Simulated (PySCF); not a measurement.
# C₄H₆: core binding energies at several levels of theory

Aim: compute the core binding energies of C₄H₆ (`C=CC=C`) at several levels, and see how far they spread and what each costs.

The runs use PySCF 2.14.0, with density-fitted response routines of our own; the level of theory stands in each step. All values are computed, except where a source is named. Atoms count from 0, in the outputs and in this text.

**What was measured.**

Wang, Chong, Molecules 2025, 30, 2887 (The role of exchange energy in modeling core-electron binding energies of strongly polar bonds) reports, for the gas: C1s binding energy of C0 290.25 eV; C1s binding energy of C1 290.85 eV.

How close the calculation comes is told below.

## Step 1: Starting geometry

10 atoms, charge 0, multiplicity 1; geometry from: GFN2-xTB. The atoms were then displaced at random by about 0.01 Å, so the start is not that level's minimum.

Bonds of the start (Å): C0–C1 1.34, C1–C2 1.46, C2–C3 1.29, C0–H4 1.10, C0–H5 1.04, C1–H6 1.09, C2–H7 1.08, C3–H8 1.11, C3–H9 1.09.

## Step 2: Geometry optimisation at PBE0-D3(BJ)/def2-SVP

The job: settings as JSON, then the geometry in Å.

```
{"job": {"xc": "PBE0", "basis": "def2-SVP", "d3": "d3bj", "grid": 1, "shake": 0.01, "kind": "geom"}, "charge": 0, "multiplicity": 1}
C      1.720520     0.181550    -0.649470
C      0.684860    -0.189460     0.113520
C     -0.708120     0.184150    -0.127960
C     -1.664960    -0.204200     0.645220
H      1.538400     0.831160    -1.523670
H      2.713250    -0.079790    -0.458670
H      0.882210    -0.820080     0.974650
H     -0.854510     0.825830    -0.982780
H     -2.717340     0.089970     0.469530
H     -1.543880    -0.840050     1.518570
```

On the command line:

```sh
$ OMP_NUM_THREADS=1 python probes_run.py task.json out
```

This one command runs all jobs of the session in turn.

Output:

```text
step   0  E = -155.67956181  max force = 0.069992
step   1  E = -155.68567688  max force = 0.011488
step   2  E = -155.68587879  max force = 0.001704
step   3  E = -155.68587479  max force = 0.002594
step   4  E = -155.68591875  max force = 0.000669
step   5  E = -155.68591169  max force = 0.001414
step   6  E = -155.68592267  max force = 0.000381
optimisation converged
```

Wall time 21 s (1 thread of Arm Neoverse N1, shared host); peak memory 0.35 GiB.

The steps of the relaxation:

| step | energy from step 0 (eV) | largest force component (eV/Å) |
| --- | --- | --- |
| 0 | 0.0000 | 3.5991 |
| 1 | -0.1664 | 0.5907 |
| 2 | -0.1719 | 0.0876 |
| 3 | -0.1718 | 0.1334 |
| 4 | -0.1730 | 0.0344 |
| 5 | -0.1728 | 0.0727 |
| 6 | -0.1731 | 0.0196 |

Close pairs (by a distance rule), those that changed most:

| bond | before (Å) | after (Å) | change (Å) |
| --- | --- | --- | --- |
| C2–C3 | 1.290 | 1.340 | +0.050 |
| C0–H5 | 1.044 | 1.093 | +0.049 |
| C2–H7 | 1.079 | 1.097 | +0.018 |
| C3–H8 | 1.107 | 1.092 | -0.014 |
| C1–H6 | 1.085 | 1.097 | +0.011 |
| C0–H4 | 1.104 | 1.095 | -0.010 |
| C1–C2 | 1.462 | 1.454 | -0.008 |
| C3–H9 | 1.087 | 1.095 | +0.007 |

The next job starts from the end point, and lists it.

| at the end point | value |
| --- | --- |
| point group (found at 0.08 Å tolerance) | C2h |
| rotational constants (GHz, main isotopes) | 41.990, 4.421, 4.000 |
| dipole moment (D) | 0.00 |

## Step 3: Core holes by ΔSCF: SCAN, X2C

The job: settings as JSON, then the geometry in Å.

```
{"job": {"kind": "xps"}, "charge": 0, "multiplicity": 1}
C      1.924278     0.290703    -0.882005
C      0.925944    -0.106556    -0.081105
C     -0.473264     0.232553    -0.286697
C     -1.470024    -0.165850     0.515928
H      1.731287     0.911965    -1.762247
H      2.962252     0.010854    -0.686406
H      1.153176    -0.728703     0.793281
H     -0.701448     0.855492    -1.160224
H     -2.508037     0.113830     0.322506
H     -1.275829    -0.787816     1.395384
```

Level: delta-SCF UKS SCAN, pcX-2 on the ionised atom, pcseg-1 elsewhere, spin-free X2C.

Output:

```text
ground state, core basis on atom 0 (C), 117 functions
  cycle   1  E = -155.90168433  |g| = 4.05e-01
  cycle   2  E = -155.88699574  |g| = 4.65e-01
  cycle   3  E = -155.94864571  |g| = 5.13e-02
  cycle   4  E = -155.94885512  |g| = 4.40e-02
  cycle   5  E = -155.94938165  |g| = 3.94e-03
  cycle   6  E = -155.94938063  |g| = 3.92e-03
  cycle   7  E = -155.94938442  |g| = 9.97e-04
  cycle   8  E = -155.94938433  |g| = 3.31e-04
  E(ground) = -155.95682841 Eh
hole in C 1s of atom 0
  cycle   1  E = -144.70304176  |g| = 1.50e+00
  cycle   2  E = -143.63130006  |g| = 1.96e+00
  cycle   3  E = -145.10633334  |g| = 5.63e-01
  cycle   4  E = -145.18347314  |g| = 3.94e-01
  cycle   5  E = -145.28150529  |g| = 1.29e-01
  cycle   6  E = -145.28988843  |g| = 5.32e-02
  cycle   7  E = -145.29144553  |g| = 8.46e-03
  cycle   8  E = -145.29150470  |g| = 4.99e-03
  cycle   9  E = -145.29152806  |g| = 3.41e-03
  cycle  10  E = -145.29154765  |g| = 1.39e-03
  cycle  11  E = -145.29155524  |g| = 9.14e-04
  cycle  12  E = -145.29155804  |g| = 4.00e-04
  E(ion) = -145.29822847 Eh   <S^2> = 0.7948   hole on atom = 1.000   binding energy = 290.035 eV
ground state, core basis on atom 1 (C), 117 functions
  cycle   1  E = -155.94985443  |g| = 6.25e-02
  cycle   2  E = -155.94888313  |g| = 6.54e-02
  cycle   3  E = -155.94957959  |g| = 4.16e-02
  cycle   4  E = -155.95008271  |g| = 8.98e-03
  cycle   5  E = -155.95010535  |g| = 1.97e-03
  cycle   6  E = -155.95010657  |g| = 4.53e-04
  E(ground) = -155.95753336 Eh
hole in C 1s of atom 1
  cycle   1  E = -144.69381563  |g| = 1.51e+00
  cycle   2  E = -143.86660503  |g| = 1.91e+00
  cycle   3  E = -145.14653719  |g| = 5.00e-01
  cycle   4  E = -145.21582117  |g| = 3.05e-01
  cycle   5  E = -145.26363746  |g| = 7.80e-02
  cycle   6  E = -145.26647050  |g| = 2.64e-02
  cycle   7  E = -145.26681585  |g| = 2.14e-02
  cycle   8  E = -145.26717828  |g| = 1.01e-02
  cycle   9  E = -145.26743379  |g| = 7.75e-03
  cycle  10  E = -145.26773010  |g| = 6.86e-03
  cycle  11  E = -145.26809227  |g| = 3.72e-03
  cycle  12  E = -145.26812824  |g| = 2.07e-03
  cycle  13  E = -145.26815027  |g| = 1.15e-03
  cycle  14  E = -145.26815123  |g| = 3.64e-04
  E(ion) = -145.27397801 Eh   <S^2> = 0.9135   hole on atom = 1.000   binding energy = 290.714 eV
```

Run time: 13 s. Hardware: 1 thread of Arm Neoverse N1, shared host; peak memory 0.38 GiB.

Binding energies by hole, beside the orbital energy of the ground state; the difference holds orbital relaxation and, for a density functional, its self-interaction error:

| hole | stands for | environment | ΔSCF (eV) | −ε (eV) | ⟨S²⟩ | measured (eV) |
| --- | --- | --- | --- | --- | --- | --- |
| C1s on C0 | C0, C3 | terminal =CH2 carbon | 290.04 | 273.7 | 0.795 | 290.25 |
| C1s on C1 | C1, C2 | alkene CH | 290.71 (doubtful) | 273.9 | 0.914 | 290.85 |

Measured: gas; Wang, Chong, Molecules 2025, 30, 2887 (The role of exchange energy in modeling core-electron binding energies of strongly polar bonds).

Each hole run stands for the others of its class of like atoms.

Doubtful: the ion did not converge, its hole moved, or its ⟨S²⟩ is well above 0.75.

## Step 4: Core-electron binding energies: r2SCAN, X2C

Same as in step 3 but for these lines:

```diff
@@ -1,2 +1,2 @@
-{"job": {"kind": "xps"}, "charge": 0, "multiplicity": 1}
+{"job": {"kind": "xps", "xc": "r2SCAN"}, "charge": 0, "multiplicity": 1}
 C      1.924278     0.290703    -0.882005
```

With the program's defaults for keys left out, this is: delta-SCF UKS r2SCAN, pcX-2 on the ionised atom, pcseg-1 elsewhere, spin-free X2C.

Output:

```text
ground state, core basis on atom 0 (C), 117 functions
  cycle   1  E = -155.89351624  |g| = 3.70e-01
  cycle   2  E = -155.88033905  |g| = 4.34e-01
  cycle   3  E = -155.93243029  |g| = 5.68e-02
  cycle   4  E = -155.93297047  |g| = 3.91e-02
  cycle   5  E = -155.93342379  |g| = 7.04e-03
  cycle   6  E = -155.93343440  |g| = 2.90e-03
  cycle   7  E = -155.93343714  |g| = 5.66e-04
  cycle   8  E = -155.93343730  |g| = 2.08e-04
  E(ground) = -155.93447742 Eh
hole in C 1s of atom 0
  cycle   1  E = -144.69518326  |g| = 1.51e+00
  cycle   2  E = -143.60206657  |g| = 1.97e+00
  cycle   3  E = -145.08740684  |g| = 5.64e-01
  cycle   4  E = -145.16702964  |g| = 3.99e-01
  cycle   5  E = -145.26490878  |g| = 1.28e-01
  cycle   6  E = -145.27291273  |g| = 5.01e-02
  cycle   7  E = -145.27432095  |g| = 7.58e-03
  cycle   8  E = -145.27436702  |g| = 4.07e-03
  cycle   9  E = -145.27438856  |g| = 2.79e-03
  cycle  10  E = -145.27440855  |g| = 9.14e-04
  cycle  11  E = -145.27441195  |g| = 4.04e-04
  E(ion) = -145.27527876 Eh   <S^2> = 0.7908   hole on atom = 1.000   binding energy = 290.052 eV
ground state, core basis on atom 1 (C), 117 functions
  cycle   1  E = -155.93419222  |g| = 6.50e-02
  cycle   2  E = -155.93348713  |g| = 5.65e-02
  cycle   3  E = -155.93370421  |g| = 4.79e-02
  cycle   4  E = -155.93434287  |g| = 8.72e-03
  cycle   5  E = -155.93436638  |g| = 1.43e-03
  cycle   6  E = -155.93436732  |g| = 2.56e-04
  E(ground) = -155.93526180 Eh
hole in C 1s of atom 1
  cycle   1  E = -144.68669637  |g| = 1.51e+00
  cycle   2  E = -143.83468013  |g| = 1.92e+00
  cycle   3  E = -145.12962437  |g| = 4.96e-01
  cycle   4  E = -145.19674516  |g| = 3.12e-01
  cycle   5  E = -145.24714113  |g| = 7.10e-02
  cycle   6  E = -145.24965973  |g| = 1.92e-02
  cycle   7  E = -145.24992115  |g| = 1.19e-02
  cycle   8  E = -145.25004856  |g| = 8.18e-03
  cycle   9  E = -145.25019492  |g| = 4.61e-03
  cycle  10  E = -145.25037525  |g| = 2.24e-03
  cycle  11  E = -145.25039672  |g| = 8.12e-04
  cycle  12  E = -145.25039909  |g| = 4.00e-04
  E(ion) = -145.25100819 Eh   <S^2> = 0.8474   hole on atom = 1.000   binding energy = 290.733 eV
```

Wall time 13 s (1 thread of Arm Neoverse N1, shared host); peak memory 0.38 GiB.

Binding energies by hole, beside the orbital energy of the ground state; the difference holds orbital relaxation and, for a density functional, its self-interaction error:

| hole | stands for | environment | ΔSCF (eV) | −ε (eV) | ⟨S²⟩ | measured (eV) |
| --- | --- | --- | --- | --- | --- | --- |
| C1s on C0 | C0, C3 | terminal =CH2 carbon | 290.05 | 273.2 | 0.791 | 290.25 |
| C1s on C1 | C1, C2 | alkene CH | 290.73 | 273.5 | 0.847 | 290.85 |

Measured: gas; Wang, Chong, Molecules 2025, 30, 2887 (The role of exchange energy in modeling core-electron binding energies of strongly polar bonds).

Each hole run stands for the others of its class of like atoms.

## Step 5: X-ray photoelectron lines: B3LYP, X2C

Same as in step 4 but for these lines:

```diff
@@ -1,2 +1,2 @@
-{"job": {"kind": "xps", "xc": "r2SCAN"}, "charge": 0, "multiplicity": 1}
+{"job": {"kind": "xps", "xc": "B3LYP"}, "charge": 0, "multiplicity": 1}
 C      1.924278     0.290703    -0.882005
```

With the program's defaults for keys left out, this is: delta-SCF UKS B3LYP, pcX-2 on the ionised atom, pcseg-1 elsewhere, spin-free X2C.

Output:

```text
ground state, core basis on atom 0 (C), 117 functions
  cycle   1  E = -156.01873524  |g| = 3.26e-01
  cycle   2  E = -156.01645156  |g| = 3.42e-01
  cycle   3  E = -156.04890059  |g| = 3.12e-02
  cycle   4  E = -156.04882443  |g| = 3.53e-02
  cycle   5  E = -156.04917997  |g| = 2.42e-03
  cycle   6  E = -156.04918218  |g| = 1.25e-03
  cycle   7  E = -156.04918190  |g| = 3.15e-04
  E(ground) = -156.04972115 Eh
hole in C 1s of atom 0
  cycle   1  E = -144.80575639  |g| = 1.51e+00
  cycle   2  E = -143.94039125  |g| = 1.90e+00
  cycle   3  E = -145.27342041  |g| = 4.46e-01
  cycle   4  E = -145.32769169  |g| = 3.02e-01
  cycle   5  E = -145.38141213  |g| = 8.00e-02
  cycle   6  E = -145.38433071  |g| = 2.64e-02
  cycle   7  E = -145.38471791  |g| = 4.69e-03
  cycle   8  E = -145.38473792  |g| = 2.71e-03
  cycle   9  E = -145.38474686  |g| = 1.29e-03
  cycle  10  E = -145.38475316  |g| = 4.33e-04
  E(ion) = -145.38521661 Eh   <S^2> = 0.7718   hole on atom = 1.000   binding energy = 290.196 eV
ground state, core basis on atom 1 (C), 117 functions
  cycle   1  E = -156.04967155  |g| = 4.36e-02
  cycle   2  E = -156.04953808  |g| = 2.88e-02
  cycle   3  E = -156.04960151  |g| = 2.37e-02
  cycle   4  E = -156.04974469  |g| = 3.19e-03
  cycle   5  E = -156.04974689  |g| = 4.13e-04
  E(ground) = -156.05011547 Eh
hole in C 1s of atom 1
  cycle   1  E = -144.79781561  |g| = 1.52e+00
  cycle   2  E = -144.11784882  |g| = 1.85e+00
  cycle   3  E = -145.28509280  |g| = 4.05e-01
  cycle   4  E = -145.33310122  |g| = 2.29e-01
  cycle   5  E = -145.35956186  |g| = 4.37e-02
  cycle   6  E = -145.36048450  |g| = 1.25e-02
  cycle   7  E = -145.36059706  |g| = 6.06e-03
  cycle   8  E = -145.36063823  |g| = 3.89e-03
  cycle   9  E = -145.36067970  |g| = 1.86e-03
  cycle  10  E = -145.36070734  |g| = 7.33e-04
  cycle  11  E = -145.36070993  |g| = 2.41e-04
  E(ion) = -145.36097082 Eh   <S^2> = 0.7830   hole on atom = 1.000   binding energy = 290.866 eV
```

Run time: 12 s. Hardware: 1 thread of Arm Neoverse N1, shared host; peak memory 0.44 GiB.

Binding energies by hole, beside the orbital energy of the ground state; the difference holds orbital relaxation and, for a density functional, its self-interaction error:

| hole | stands for | environment | ΔSCF (eV) | −ε (eV) | ⟨S²⟩ | measured (eV) |
| --- | --- | --- | --- | --- | --- | --- |
| C1s on C0 | C0, C3 | terminal =CH2 carbon | 290.20 | 277.0 | 0.772 | 290.25 |
| C1s on C1 | C1, C2 | alkene CH | 290.87 | 277.3 | 0.783 | 290.85 |

Measured: gas; Wang, Chong, Molecules 2025, 30, 2887 (The role of exchange energy in modeling core-electron binding energies of strongly polar bonds).

Each hole run stands for the others of its class of like atoms.

## Step 6: Core holes by ΔSCF: PBE0, X2C

Same as in step 5 but for these lines:

```diff
@@ -1,2 +1,2 @@
-{"job": {"kind": "xps", "xc": "B3LYP"}, "charge": 0, "multiplicity": 1}
+{"job": {"kind": "xps", "xc": "PBE0"}, "charge": 0, "multiplicity": 1}
 C      1.924278     0.290703    -0.882005
```

Method: delta-SCF UKS PBE0, pcX-2 on the ionised atom, pcseg-1 elsewhere, spin-free X2C.

Output:

```text
ground state, core basis on atom 0 (C), 117 functions
  cycle   1  E = -155.81736297  |g| = 2.85e-01
  cycle   2  E = -155.82074691  |g| = 2.68e-01
  cycle   3  E = -155.84044647  |g| = 2.66e-02
  cycle   4  E = -155.84040748  |g| = 2.93e-02
  cycle   5  E = -155.84064914  |g| = 1.81e-03
  cycle   6  E = -155.84065005  |g| = 8.53e-04
  cycle   7  E = -155.84065003  |g| = 2.46e-04
  E(ground) = -155.84112939 Eh
hole in C 1s of atom 0
  cycle   1  E = -144.61781203  |g| = 1.51e+00
  cycle   2  E = -143.92638372  |g| = 1.78e+00
  cycle   3  E = -145.09769302  |g| = 4.21e-01
  cycle   4  E = -145.15655385  |g| = 2.54e-01
  cycle   5  E = -145.19402838  |g| = 7.03e-02
  cycle   6  E = -145.19631363  |g| = 2.08e-02
  cycle   7  E = -145.19657840  |g| = 4.48e-03
  cycle   8  E = -145.19661121  |g| = 2.79e-03
  cycle   9  E = -145.19662943  |g| = 1.90e-03
  cycle  10  E = -145.19664264  |g| = 5.97e-04
  cycle  11  E = -145.19664404  |g| = 2.39e-04
  E(ion) = -145.19705384 Eh   <S^2> = 0.7829   hole on atom = 1.000   binding energy = 289.640 eV
ground state, core basis on atom 1 (C), 117 functions
  cycle   1  E = -155.84165462  |g| = 5.98e-02
  cycle   2  E = -155.84150449  |g| = 3.04e-02
  cycle   3  E = -155.84148313  |g| = 3.16e-02
  cycle   4  E = -155.84174156  |g| = 1.75e-03
  cycle   5  E = -155.84174209  |g| = 3.40e-04
  E(ground) = -155.84207979 Eh
hole in C 1s of atom 1
  cycle   1  E = -144.61009959  |g| = 1.52e+00
  cycle   2  E = -144.07120801  |g| = 1.73e+00
  cycle   3  E = -145.10380399  |g| = 3.85e-01
  cycle   4  E = -145.15201603  |g| = 1.98e-01
  cycle   5  E = -145.17151600  |g| = 3.71e-02
  cycle   6  E = -145.17224083  |g| = 1.04e-02
  cycle   7  E = -145.17237186  |g| = 5.41e-03
  cycle   8  E = -145.17245523  |g| = 4.73e-03
  cycle   9  E = -145.17253769  |g| = 2.83e-03
  cycle  10  E = -145.17259994  |g| = 1.14e-03
  cycle  11  E = -145.17260683  |g| = 4.39e-04
  E(ion) = -145.17284915 Eh   <S^2> = 0.8066   hole on atom = 1.000   binding energy = 290.325 eV
```

It took 12 s on 1 thread of Arm Neoverse N1, shared host; peak memory 0.44 GiB.

The holes in one table. −ε is the ground-state orbital energy:

| hole | stands for | environment | ΔSCF (eV) | −ε (eV) | ⟨S²⟩ | measured (eV) |
| --- | --- | --- | --- | --- | --- | --- |
| C1s on C0 | C0, C3 | terminal =CH2 carbon | 289.64 | 278.4 | 0.783 | 290.25 |
| C1s on C1 | C1, C2 | alkene CH | 290.32 | 278.6 | 0.807 | 290.85 |

Measured: gas; Wang, Chong, Molecules 2025, 30, 2887 (The role of exchange energy in modeling core-electron binding energies of strongly polar bonds).

Each hole run stands for the others of its class of like atoms.

(Continued in part 2 of 3.)
